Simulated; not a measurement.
# BH₄ (doublet): the correlation ladder at distance B1–H4 along a hydrogen transfer = 1.194 Å, 6-31G

How much of the correlation energy of BH₄ (doublet) does each wave-function method recover here?

Method: 6-31G, core rule «outside noble gas», up to 1 orbitals frozen; program: unnamed code, Gaussian basis.

To be run: UHF; CCSD(T) on ROHF; CCSD(T) on UHF; BCCD(T) on ROHF; CISD; CCSDT(Q) on ROHF; CCSDT(Q) on UHF; CISDTQ; CCSDTQ on ROHF; CCSDTQ on UHF; CASSCF and MRCISD+Q, 3 electrons in 3 orbitals; CASSCF and NEVPT2, 3 electrons in 3 orbitals; CASSCF and MRCISD+Q, 7 electrons in 8 orbitals; CASSCF and NEVPT2, 7 electrons in 8 orbitals; Full CI.

24 further runs of the same task are left out: 1 for a mislabelled method, 23 set aside as unsound or not needed.

## 1. The geometry

The geometry derives from fragments relaxed apart (PBE0/def2-TZVP) and kept rigid, so it is no stationary point. A hydrogen atom is moved between rigid fragments.

5 atoms, charge 0, spin multiplicity 2.

Atoms are counted from 1 here; the program's logs count them from 0.

Bond lengths: B1–H2 1.193 Å, B1–H3 1.193 Å, B1–H4 1.193 Å. Angles: H2–B1–H3 120.0°, H2–B1–H4 120.0°, H3–B1–H4 120.0°.

In the tables R marks a restricted open-shell determinant and U an unrestricted one; 'valence' is the active space of 7 electrons in 8 orbitals; 'pair' is the active space of 3 electrons in 3 orbitals; energies count from the table's Hartree-Fock row.

## 2. UHF

in.yaml reads:

```yaml
crystal:
  periodic: [false, false, false]
  atoms:
    - {symbol: B, position_ang: [-0.151163, 0.000000, 0.000000]}
    - {symbol: H, position_ang: [-0.747896, 1.033571, 0.000000]}
    - {symbol: H, position_ang: [-0.747896, -1.033571, 0.000000]}
    - {symbol: H, position_ang: [1.042302, 0.000000, 0.000000]}
    - {symbol: H, position_ang: [2.074837, 0.000000, 0.000000]}
basis:
  gaussian: {orbitals: 6-31G}
magnetization: {spin_polarized: true, initial_magnetization: 1}
hamiltonian: {xc: hf}
output: {orbitals: {seedname: orbitals}}
```

The run is started by

```bash
$ dft run in.yaml --threads 1 --pin off --events-out ev --progress --plain --max-ram 2393MiB
```

The program printed:

```text
Functional definition: HF
  name "HF"
  cite "Fock, Z. Phys. 61, 126 (1930) doi:10.1007/BF01340294"
  parent pbe
  exchange = exact_x
  correlation = 0
254 factors; integrals over basis functions are off by at most 4.2e-4 eV
mean field evaluation 1: about -729.3829 eV, gradient 8.2e0 eV
mean field evaluation 2: about -729.3781 eV, gradient 8.2e0 eV
mean field evaluation 4: about -730.2915 eV, gradient 1.1e0 eV
mean field evaluation 8: about -730.3172 eV, gradient 8.1e-3 eV
mean field -730.31722539 eV, -26.8386630063 hartree, gradient 1.3e-5 eV, S^2 0.760384; 0 other end points of the search recorded, 0 dependent functions left out
reference -730.31722539 eV, -26.8386630063 hartree; 5, 4 occupied and 12, 13 virtual orbitals, 254 factors
Total energy: -730.31722539 eV, -26.8386630063 hartree
```

Wall time 0.12 s (1 thread of Intel Xeon Platinum 8488C, shared host).

From the report: ⟨S²⟩ of the determinant 0.760 (pure doublet: 0.75).

## 3. CCSD(T) on ROHF

Edit in.yaml of step 2 so:

```diff
@@ -10,4 +10,3 @@
   gaussian: {orbitals: 6-31G}
-magnetization: {spin_polarized: true, initial_magnetization: 1}
-hamiltonian: {xc: hf}
-output: {orbitals: {seedname: orbitals}}
+magnetization: {spin_polarized: false, initial_magnetization: 1}
+correlation: {method: ccsd_t, electrons: outside_noble_gas}
```

Same command.

The program printed (excerpt; [...] marks lines left out):

```text
Functional definition: HF
  name "HF"
  cite "Fock, Z. Phys. 61, 126 (1930) doi:10.1007/BF01340294"
  parent pbe
[...]
254 factors; integrals over basis functions are off by at most 4.2e-4 eV
[...]
mean field -730.21271269 eV, -26.8348222355 hartree, gradient 9.5e-7 eV, S^2 0.750000; 2 other end points of the search recorded, 0 dependent functions left out
determinant -730.21271269 eV, -26.8348222355 hartree, with singles and doubles -732.39749140 eV, -26.9151113720 hartree
determinant -727.73860028 eV, -26.7439002814 hartree, with singles and doubles -730.52671104 eV, -26.8463614620 hartree
1 core orbitals not correlated: weight in the atoms' cores, before any rotation towards them, 1.000 or more for the frozen orbitals, at most 0.000 for the correlated occupied ones
reference -730.21271269 eV, -26.8348222355 hartree; 4, 3 occupied and 12, 13 virtual orbitals, 254 factors
second order -1.60982018 eV of doubles, -0.05841078 eV of singles
cycle   1  -2.18481697 eV  change   -3.8e-5 eV  update   1.0e-4
[...]
cycle   4  -2.18483541 eV  change    7.3e-7 eV  update   5.8e-6
perturbative correction -0.02670414 eV, -0.0009813591 hartree
Total energy: -732.42425225 eV, -26.9160948151 hartree
```

It took 0.42 s on 1 thread of Intel Xeon Platinum 8488C, shared host.

From the report: correlation -2.2115 eV; T1 0.018; largest double amplitude 0.04.

## 4. CCSD(T) on UHF

Edit in.yaml of step 3 so:

```diff
@@ -10,3 +10,3 @@
   gaussian: {orbitals: 6-31G}
-magnetization: {spin_polarized: false, initial_magnetization: 1}
+magnetization: {spin_polarized: true, initial_magnetization: 1}
 correlation: {method: ccsd_t, electrons: outside_noble_gas}
```

The command is unchanged.

The program printed (excerpt; [...] marks lines left out):

```text
Functional definition: HF
  name "HF"
  cite "Fock, Z. Phys. 61, 126 (1930) doi:10.1007/BF01340294"
  parent pbe
[...]
254 factors; integrals over basis functions are off by at most 4.2e-4 eV
[...]
mean field -730.31722539 eV, -26.8386630063 hartree, gradient 2.4e-6 eV, S^2 0.760384; 2 other end points of the search recorded, 0 dependent functions left out
determinant -730.31722539 eV, -26.8386630063 hartree, with singles and doubles -732.39848297 eV, -26.9151478115 hartree
determinant -727.83967529 eV, -26.7476147195 hartree, with singles and doubles -730.52685214 eV, -26.8463666474 hartree
1 core orbitals not correlated: weight in the atoms' cores, before any rotation towards them, 1.000 or more for the frozen orbitals, at most 0.000 for the correlated occupied ones
reference -730.31722539 eV, -26.8386630063 hartree; 4, 3 occupied and 12, 13 virtual orbitals, 254 factors
second order -1.57353154 eV of doubles, -0.00000000 eV of singles
cycle   1  -2.08131437 eV  change   -5.7e-5 eV  update   1.2e-4
[...]
cycle   4  -2.08134562 eV  change    3.1e-6 eV  update   6.7e-6
perturbative correction -0.02571893 eV, -0.0009451532 hartree
Total energy: -732.42428994 eV, -26.9160962004 hartree
```

It took 0.33 s on 1 thread of Intel Xeon Platinum 8488C, shared host.

From the report: ⟨S²⟩ of the determinant 0.760 (pure doublet: 0.75); correlation -2.1071 eV; T1 0.008; largest double amplitude 0.04.

## 5. BCCD(T) on ROHF

Edit in.yaml of step 4 so:

```diff
@@ -10,3 +10,3 @@
   gaussian: {orbitals: 6-31G}
-magnetization: {spin_polarized: true, initial_magnetization: 1}
-correlation: {method: ccsd_t, electrons: outside_noble_gas}
+magnetization: {spin_polarized: false, initial_magnetization: 1}
+correlation: {method: bccd_t, electrons: outside_noble_gas}
```

Same command.

The program printed (excerpt; [...] marks lines left out):

```text
Functional definition: HF
  name "HF"
  cite "Fock, Z. Phys. 61, 126 (1930) doi:10.1007/BF01340294"
  parent pbe
[...]
254 factors; integrals over basis functions are off by at most 4.2e-4 eV
[...]
mean field -730.21271269 eV, -26.8348222355 hartree, gradient 9.5e-7 eV, S^2 0.750000; 2 other end points of the search recorded, 0 dependent functions left out
determinant -730.21271269 eV, -26.8348222355 hartree, with singles and doubles -732.39749140 eV, -26.9151113720 hartree
determinant -727.73860028 eV, -26.7439002814 hartree, with singles and doubles -730.52671104 eV, -26.8463614620 hartree
1 core orbitals not correlated: weight in the atoms' cores, before any rotation towards them, 1.000 or more for the frozen orbitals, at most 0.000 for the correlated occupied ones
reference -730.21271269 eV, -26.8348222355 hartree; 4, 3 occupied and 12, 13 virtual orbitals, 254 factors
second order -1.60982018 eV of doubles, -0.05841078 eV of singles
cycle   1  -2.18658855 eV  change   -1.8e-3 eV  update   2.7e-3
[...]
cycle   7  -2.18529452 eV  change   -3.0e-6 eV  update   2.7e-6
perturbative correction -0.02628638 eV, -0.0009660068 hartree
Total energy: -732.42429359 eV, -26.9160963346 hartree
```

Run time: 0.42 s. Hardware: 1 thread of Intel Xeon Platinum 8488C, shared host.

From the report: correlation -2.2116 eV; largest double amplitude 0.04.

## 6. CISD

Edit in.yaml of step 5 so:

```diff
@@ -11,2 +11,2 @@
 magnetization: {spin_polarized: false, initial_magnetization: 1}
-correlation: {method: bccd_t, electrons: outside_noble_gas}
+correlation: {active_space: {ras: {orbitals: [3, 1, 12], electrons: 7, max_holes: 2, max_particles: 2}, fixed_orbitals: true}}
```

Launched as before.

The program printed:

```text
Functional definition: HF
  name "HF"
  cite "Fock, Z. Phys. 61, 126 (1930) doi:10.1007/BF01340294"
  parent pbe
  exchange = exact_x
  correlation = 0
254 factors; integrals over basis functions are off by at most 4.2e-4 eV
mean field evaluation 1: about -729.3688 eV, gradient 9.6e0 eV
mean field evaluation 2: about -729.3640 eV, gradient 9.5e0 eV
mean field evaluation 4: about -730.1868 eV, gradient 1.0e0 eV
mean field evaluation 8: about -730.2127 eV, gradient 1.1e-2 eV
mean field -730.21271269 eV, -26.8348222355 hartree, gradient 9.5e-7 eV, S^2 0.750000; 0 other end points of the search recorded, 0 dependent functions left out
reference -730.21271269 eV, -26.8348222355 hartree; 5, 4 occupied and 12, 13 virtual orbitals, 254 factors
state -732.34102639 eV, -26.9130363211 hartree
Total energy: -732.34102639 eV, -26.9130363211 hartree
```

It took 0.27 s on 1 thread of Intel Xeon Platinum 8488C, shared host.

From the report: 1,325 determinants.

## 7. CCSDT(Q) on ROHF

Edit in.yaml of step 6 so:

```diff
@@ -11,2 +11,2 @@
 magnetization: {spin_polarized: false, initial_magnetization: 1}
-correlation: {active_space: {ras: {orbitals: [3, 1, 12], electrons: 7, max_holes: 2, max_particles: 2}, fixed_orbitals: true}}
+correlation: {method: ccsdt_q, electrons: outside_noble_gas}
```

Same command.

The program printed (excerpt; [...] marks lines left out):

```text
Functional definition: HF
  name "HF"
  cite "Fock, Z. Phys. 61, 126 (1930) doi:10.1007/BF01340294"
  parent pbe
[...]
383 factors; integrals over basis functions are off by at most 1.6e-7 eV
[...]
mean field -730.21272872 eV, -26.8348228244 hartree, gradient 9.6e-7 eV, S^2 0.750000; 2 other end points of the search recorded, 0 dependent functions left out
determinant -730.21272872 eV, -26.8348228244 hartree, with singles and doubles -732.39750615 eV, -26.9151119141 hartree
determinant -727.73861615 eV, -26.7439008646 hartree, with singles and doubles -730.52672462 eV, -26.8463619610 hartree
1 core orbitals not correlated: weight in the atoms' cores, before any rotation towards them, 1.000 or more for the frozen orbitals, at most 0.000 for the correlated occupied ones
reference -730.21272872 eV, -26.8348228244 hartree; 4, 3 occupied and 12, 13 virtual orbitals, 383 factors
second order -1.60984285 eV of doubles, -0.05841060 eV of singles
cycle   1  -2.03084498 eV  change   -3.6e-1 eV  update   4.4e-2
[...]
cycle  12  -2.22033852 eV  change    2.2e-7 eV  update   5.5e-7
perturbative correction -0.00061225 eV, -0.0000224999 hartree
Total energy: -732.43367949 eV, -26.9164412600 hartree
```

It took 1.9 s on 1 thread of Intel Xeon Platinum 8488C, shared host.

From the report: correlation -2.2210 eV; T1 0.018; largest double amplitude 0.05.

## 8. CCSDT(Q) on UHF

Edit in.yaml of step 7 so:

```diff
@@ -10,3 +10,3 @@
   gaussian: {orbitals: 6-31G}
-magnetization: {spin_polarized: false, initial_magnetization: 1}
+magnetization: {spin_polarized: true, initial_magnetization: 1}
 correlation: {method: ccsdt_q, electrons: outside_noble_gas}
```

Launched as before.

The program printed (excerpt; [...] marks lines left out):

```text
Functional definition: HF
  name "HF"
  cite "Fock, Z. Phys. 61, 126 (1930) doi:10.1007/BF01340294"
  parent pbe
[...]
383 factors; integrals over basis functions are off by at most 1.6e-7 eV
[...]
mean field -730.31724068 eV, -26.8386635680 hartree, gradient 2.4e-6 eV, S^2 0.760384; 2 other end points of the search recorded, 0 dependent functions left out
determinant -730.31724068 eV, -26.8386635680 hartree, with singles and doubles -732.39849780 eV, -26.9151483566 hartree
determinant -727.83969022 eV, -26.7476152682 hartree, with singles and doubles -730.52686613 eV, -26.8463671615 hartree
1 core orbitals not correlated: weight in the atoms' cores, before any rotation towards them, 1.000 or more for the frozen orbitals, at most 0.000 for the correlated occupied ones
reference -730.31724068 eV, -26.8386635680 hartree; 4, 3 occupied and 12, 13 virtual orbitals, 383 factors
second order -1.57355394 eV of doubles, -0.00000000 eV of singles
cycle   1  -1.92651697 eV  change   -3.5e-1 eV  update   4.3e-2
[...]
cycle  12  -2.11587546 eV  change    1.7e-7 eV  update   5.4e-7
perturbative correction -0.00058737 eV, -0.0000215853 hartree
Total energy: -732.43370350 eV, -26.9164421424 hartree
```

Run time: 1.7 s. Hardware: 1 thread of Intel Xeon Platinum 8488C, shared host.

From the report: ⟨S²⟩ of the determinant 0.760 (pure doublet: 0.75); correlation -2.1165 eV; T1 0.008; largest double amplitude 0.05.

## 9. CISDTQ

Edit in.yaml of step 8 so:

```diff
@@ -10,3 +10,3 @@
   gaussian: {orbitals: 6-31G}
-magnetization: {spin_polarized: true, initial_magnetization: 1}
-correlation: {method: ccsdt_q, electrons: outside_noble_gas}
+magnetization: {spin_polarized: false, initial_magnetization: 1}
+correlation: {active_space: {ras: {orbitals: [3, 1, 12], electrons: 7, max_holes: 4, max_particles: 4}, fixed_orbitals: true}}
```

Launched as before.

The program printed:

```text
Functional definition: HF
  name "HF"
  cite "Fock, Z. Phys. 61, 126 (1930) doi:10.1007/BF01340294"
  parent pbe
  exchange = exact_x
  correlation = 0
254 factors; integrals over basis functions are off by at most 4.2e-4 eV
mean field evaluation 1: about -729.3688 eV, gradient 9.6e0 eV
mean field evaluation 2: about -729.3640 eV, gradient 9.5e0 eV
mean field evaluation 4: about -730.1868 eV, gradient 1.0e0 eV
mean field evaluation 8: about -730.2127 eV, gradient 1.1e-2 eV
mean field -730.21271269 eV, -26.8348222355 hartree, gradient 9.5e-7 eV, S^2 0.750000; 0 other end points of the search recorded, 0 dependent functions left out
reference -730.21271269 eV, -26.8348222355 hartree; 5, 4 occupied and 12, 13 virtual orbitals, 254 factors
state -732.43265991 eV, -26.9164037910 hartree
Total energy: -732.43265991 eV, -26.9164037910 hartree
```

It took 1 s on 1 thread of Intel Xeon Platinum 8488C, shared host.

From the report: 61,465 determinants.

## 10. CCSDTQ on ROHF

Edit in.yaml of step 9 so:

```diff
@@ -11,2 +11,2 @@
 magnetization: {spin_polarized: false, initial_magnetization: 1}
-correlation: {active_space: {ras: {orbitals: [3, 1, 12], electrons: 7, max_holes: 4, max_particles: 4}, fixed_orbitals: true}}
+correlation: {method: ccsdtq, electrons: outside_noble_gas}
```

Same command.

The program printed (excerpt; [...] marks lines left out):

```text
Functional definition: HF
  name "HF"
  cite "Fock, Z. Phys. 61, 126 (1930) doi:10.1007/BF01340294"
  parent pbe
[...]
383 factors; integrals over basis functions are off by at most 1.6e-7 eV
[...]
mean field -730.21272872 eV, -26.8348228244 hartree, gradient 9.6e-7 eV, S^2 0.750000; 2 other end points of the search recorded, 0 dependent functions left out
determinant -730.21272872 eV, -26.8348228244 hartree, with singles and doubles -732.39750615 eV, -26.9151119141 hartree
determinant -727.73861615 eV, -26.7439008646 hartree, with singles and doubles -730.52672462 eV, -26.8463619610 hartree
1 core orbitals not correlated: weight in the atoms' cores, before any rotation towards them, 1.000 or more for the frozen orbitals, at most 0.000 for the correlated occupied ones
reference -730.21272872 eV, -26.8348228244 hartree; 4, 3 occupied and 12, 13 virtual orbitals, 383 factors
second order -1.60984285 eV of doubles, -0.05841060 eV of singles
cycle   1  -2.03084498 eV  change   -3.6e-1 eV  update   4.4e-2
[...]
cycle  13  -2.22111437 eV  change    6.9e-7 eV  update   4.4e-7
Total energy: -732.43384309 eV, -26.9164472719 hartree
```

Run time: 10 s. Hardware: 1 thread of Intel Xeon Platinum 8488C, shared host.

From the report: correlation -2.2211 eV; T1 0.018; largest double amplitude 0.05.

## 11. CCSDTQ on UHF

Edit in.yaml of step 10 so:

```diff
@@ -10,3 +10,3 @@
   gaussian: {orbitals: 6-31G}
-magnetization: {spin_polarized: false, initial_magnetization: 1}
+magnetization: {spin_polarized: true, initial_magnetization: 1}
 correlation: {method: ccsdtq, electrons: outside_noble_gas}
```

Launched as before.

The program printed (excerpt; [...] marks lines left out):

```text
Functional definition: HF
  name "HF"
  cite "Fock, Z. Phys. 61, 126 (1930) doi:10.1007/BF01340294"
  parent pbe
[...]
383 factors; integrals over basis functions are off by at most 1.6e-7 eV
[...]
mean field -730.31724068 eV, -26.8386635680 hartree, gradient 2.4e-6 eV, S^2 0.760384; 2 other end points of the search recorded, 0 dependent functions left out
determinant -730.31724068 eV, -26.8386635680 hartree, with singles and doubles -732.39849780 eV, -26.9151483566 hartree
determinant -727.83969022 eV, -26.7476152682 hartree, with singles and doubles -730.52686613 eV, -26.8463671615 hartree
1 core orbitals not correlated: weight in the atoms' cores, before any rotation towards them, 1.000 or more for the frozen orbitals, at most 0.000 for the correlated occupied ones
reference -730.31724068 eV, -26.8386635680 hartree; 4, 3 occupied and 12, 13 virtual orbitals, 383 factors
second order -1.57355394 eV of doubles, -0.00000000 eV of singles
cycle   1  -1.92651697 eV  change   -3.5e-1 eV  update   4.3e-2
[...]
cycle  13  -2.11661863 eV  change    6.3e-7 eV  update   3.7e-7
Total energy: -732.43385930 eV, -26.9164478678 hartree
```

It took 10 s on 1 thread of Intel Xeon Platinum 8488C, shared host.

From the report: ⟨S²⟩ of the determinant 0.760 (pure doublet: 0.75); correlation -2.1166 eV; T1 0.008; largest double amplitude 0.05.

## 12. CASSCF and MRCISD+Q, 3 electrons in 3 orbitals

Edit in.yaml of step 11 so:

```diff
@@ -10,3 +10,3 @@
   gaussian: {orbitals: 6-31G}
-magnetization: {spin_polarized: true, initial_magnetization: 1}
-correlation: {method: ccsdtq, electrons: outside_noble_gas}
+magnetization: {spin_polarized: false, initial_magnetization: 1}
+correlation: {method: fic_mrcisd_q, electrons: outside_noble_gas, active_space: {window: {electrons: 3, orbitals: 3}}}
```

Launched as before.

The program printed (excerpt; [...] marks lines left out):

```text
Functional definition: HF
  name "HF"
  cite "Fock, Z. Phys. 61, 126 (1930) doi:10.1007/BF01340294"
  parent pbe
[...]
254 factors; integrals over basis functions are off by at most 4.2e-4 eV
[...]
mean field -730.21271269 eV, -26.8348222355 hartree, gradient 9.5e-7 eV, S^2 0.750000; 0 other end points of the search recorded, 0 dependent functions left out
reference -730.21271269 eV, -26.8348222355 hartree; 5, 4 occupied and 12, 13 virtual orbitals, 254 factors
state -730.65025957 eV, -26.8509017866 hartree
contracted CI cycle   1: correlation 0.00000000 eV, 0.0000000000 hartree, residual 9.56e0 eV
contracted CI cycle   2: correlation -1.66033294 eV, -0.0610161100 hartree, residual 1.59e0 eV
contracted CI cycle   3: correlation -1.71054062 eV, -0.0628612082 hartree, residual 3.88e-1 eV
contracted CI cycle   4: correlation -1.71357541 eV, -0.0629727348 hartree, residual 1.04e-1 eV
[...]
contracted CI cycle   3: correlation -2.00524904 eV, -0.0736915432 hartree, residual 4.13e-1 eV
contracted CI cycle   4: correlation -2.00917217 eV, -0.0738357154 hartree, residual 1.05e-1 eV
contracted CI cycle   5: correlation -2.00950521 eV, -0.0738479546 hartree, residual 4.01e-2 eV
contracted CI cycle   6: correlation -2.00954394 eV, -0.0738493778 hartree, residual 1.25e-2 eV
contracted CI cycle   7: correlation -2.00954706 eV, -0.0738494923 hartree, residual 3.46e-3 eV
contracted CI cycle   8: correlation -2.00954733 eV, -0.0738495024 hartree, residual 9.08e-4 eV
state -730.34324182 eV, -26.8396190923 hartree; corrected -732.43909712 eV, -26.9166403541 hartree
state -730.34324182 eV, -26.8396190923 hartree; corrected -732.43909712 eV, -26.9166403541 hartree
the orbitals are reached from a further start. From the first start the search ends at -730.65025930 eV, -26.8509017767 hartree
WARN: the results are in doubt because another end's mean lies 0.307 eV lower, and its corrected mean 0.013 eV higher
Total energy: -732.43909712 eV, -26.9166403541 hartree
In doubt: another end's mean lies 0.307 eV lower, and its corrected mean 0.013 eV higher
```

Run time: 0.84 s. Hardware: 1 thread of Intel Xeon Platinum 8488C, shared host.

From the report: 4 determinants; active occupations 1.99, 1.00, 0.01. The program marks this result as in doubt; its last lines say why.

## 13. CASSCF and NEVPT2, 3 electrons in 3 orbitals

Edit in.yaml of step 12 so:

```diff
@@ -11,2 +11,2 @@
 magnetization: {spin_polarized: false, initial_magnetization: 1}
-correlation: {method: fic_mrcisd_q, electrons: outside_noble_gas, active_space: {window: {electrons: 3, orbitals: 3}}}
+correlation: {method: sc_nevpt2, electrons: outside_noble_gas, active_space: {window: {electrons: 3, orbitals: 3}}}
```

Same command.

The program printed (excerpt; [...] marks lines left out):

```text
Functional definition: HF
  name "HF"
  cite "Fock, Z. Phys. 61, 126 (1930) doi:10.1007/BF01340294"
  parent pbe
[...]
254 factors; integrals over basis functions are off by at most 4.2e-4 eV
[...]
mean field -730.21271269 eV, -26.8348222355 hartree, gradient 9.5e-7 eV, S^2 0.750000; 0 other end points of the search recorded, 0 dependent functions left out
reference -730.21271269 eV, -26.8348222355 hartree; 5, 4 occupied and 12, 13 virtual orbitals, 254 factors
state -730.65025957 eV, -26.8509017866 hartree
state -730.65025957 eV, -26.8509017866 hartree; corrected -731.98114236 eV, -26.8998108271 hartree
state -730.59021446 eV, -26.8486951696 hartree
state -730.59021446 eV, -26.8486951696 hartree; corrected -731.94941309 eV, -26.8986447978 hartree
state -730.65025957 eV, -26.8509017866 hartree; corrected -731.98114236 eV, -26.8998108271 hartree
state -730.34324182 eV, -26.8396190923 hartree
state -730.34324182 eV, -26.8396190923 hartree; corrected -731.90981650 eV, -26.8971896502 hartree
state -730.65025957 eV, -26.8509017866 hartree; corrected -731.98114236 eV, -26.8998108271 hartree
[...]
Total energy: -731.98114236 eV, -26.8998108271 hartree
```

Run time: 0.3 s. Hardware: 1 thread of Intel Xeon Platinum 8488C, shared host.

From the report: 9 determinants; active occupations 1.98, 1.00, 0.02.

(Part 1 of 2 ends here.)
